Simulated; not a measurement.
**AlH4 (doublet): inputs that go wrong at distance Al1–H4 along a hydrogen transfer = 1.883 Å**

2 inputs are run for AlH4 (doublet) as typed; the log has to tell whether the result can be used and what must change.

Computed with an electronic-structure code, Gaussian basis. Level: the settings change from run to run.

6 further runs of the same task are left out: 1 for a mislabelled method, 4 that didn't finish, 1 set aside as unsound or not needed.

**1. The geometry**

The geometry derives from fragments relaxed apart (PBE0/def2-TZVP) and kept rigid, so it is no stationary point. A hydrogen atom is moved between rigid fragments.

5 atoms, charge 0, spin multiplicity 2.

Atoms are counted from 1 here; the program's logs count them from 0.

Bond lengths: Al1–H2 1.586 Å, Al1–H3 1.586 Å, Al1–H4 1.883 Å. Angles: H2–Al1–H3 120.0°, H2–Al1–H4 120.0°, H3–Al1–H4 120.0°.

**2. Input 1**

File in.yaml:

```yaml
crystal:
  periodic: [false, false, false]
  atoms:
    - {symbol: Al, position_ang: [-0.107938, 0.000000, 0.000000]}
    - {symbol: H, position_ang: [-0.900862, 1.373384, 0.000000]}
    - {symbol: H, position_ang: [-0.900862, -1.373384, 0.000000]}
    - {symbol: H, position_ang: [1.775062, 0.000000, 0.000000]}
    - {symbol: H, position_ang: [2.916062, 0.000000, 0.000000]}
basis:
  gaussian: {orbitals: cc-pVDZ}
magnetization: {spin_polarized: false, initial_magnetization: 1}
correlation: {method: fic_nevpt4_sd, electrons: valence, active_space: {window: {electrons: 1, orbitals: 2}, states: [{multiplicity: 2, weights: [0.5, 0.5, 0.5]}], root: 0}}
accuracy: high
```

On the command line:

```sh
$ dft run in.yaml --threads 1 --pin off --events-out ev --progress --plain --max-ram 2393MiB
```

Output:

```text
Functional definition: HF
  name "HF"
  cite "Fock, Z. Phys. 61, 126 (1930) doi:10.1007/BF01340294"
  parent pbe
  exchange = exact_x
  correlation = 0
777 factors; integrals over basis functions are off by at most 3.1e-9 eV
mean field evaluation 1: about -6641.6852 eV, gradient 7.7e0 eV
mean field evaluation 2: about -6641.7018 eV, gradient 7.7e0 eV
mean field evaluation 4: about -6642.3202 eV, gradient 8.3e-1 eV
mean field evaluation 8: about -6642.3507 eV, gradient 3.2e-1 eV
mean field evaluation 16: about -6642.3580 eV, gradient 1.7e-8 eV
mean field -6642.35796417 eV, -244.1021528312 hartree, gradient 1.7e-8 eV, S^2 0.750000; 0 other end points of the search recorded, 0 dependent functions left out
reference -6642.35796417 eV, -244.1021528312 hartree; 9, 8 occupied and 29, 30 virtual orbitals, 777 factors
Error: 3 states are sought, and the space of determinants holds 2 states of this symmetry and spin
```

It took 0.51 s on 1 thread of AMD EPYC 7R43, shared host.

**Diagnosis.** The run stopped with an error. It says: «3 states are sought, and the space of determinants holds 2 states of this symmetry and spin». Cure: ask for fewer states or enlarge the space.

**3. Input 2**

File in.yaml:

```yaml
crystal:
  periodic: [false, false, false]
  atoms:
    - {symbol: Al, position_ang: [-0.107938, 0.000000, 0.000000]}
    - {symbol: H, position_ang: [-0.900862, 1.373384, 0.000000]}
    - {symbol: H, position_ang: [-0.900862, -1.373384, 0.000000]}
    - {symbol: H, position_ang: [1.775062, 0.000000, 0.000000]}
    - {symbol: H, position_ang: [2.916062, 0.000000, 0.000000]}
basis:
  gaussian: {orbitals: 6-31G}
magnetization: {spin_polarized: false, initial_magnetization: 1}
correlation: {active_space: {window: {electrons: 2, orbitals: 200}}}
```

Launched as before.

Output:

```text
Functional definition: HF
  name "HF"
  cite "Fock, Z. Phys. 61, 126 (1930) doi:10.1007/BF01340294"
  parent pbe
  exchange = exact_x
  correlation = 0
266 factors; integrals over basis functions are off by at most 6.4e-4 eV
mean field evaluation 1: about -6640.6826 eV, gradient 6.2e0 eV
mean field evaluation 2: about -6640.6856 eV, gradient 6.3e0 eV
mean field evaluation 4: about -6641.1891 eV, gradient 7.9e-1 eV
mean field evaluation 8: about -6641.2318 eV, gradient 6.0e-2 eV
mean field -6641.23189465 eV, -244.0607705399 hartree, gradient 2.9e-6 eV, S^2 0.750000; 0 other end points of the search recorded, 0 dependent functions left out
reference -6641.23189465 eV, -244.0607705399 hartree; 9, 8 occupied and 12, 13 virtual orbitals, 266 factors
Error: 2 electrons in 200 orbitals form no window around the highest filled level of the reference
```

Wall time 0.18 s (1 thread of AMD EPYC 7R43, shared host).

Diagnosis: The run stopped with an error. The active window can't be built from these electrons and orbitals. Cure: choose counts that fit the spin, the electrons and the basis.

**4. How the runs ended**

```
input                    level                ended                                                                                        cause    time
    1  NEVPT4(SD)(1,2)/cc-pVDZ  stopped by an error  3 states are sought, and the space of determinants holds 2 states of this symmetry and spin  0.51 s
    2      CASSCF(2,200)/6-31G  stopped by an error                           the active window can't be built from these electrons and orbitals  0.18 s
```

2 stopped by an error.
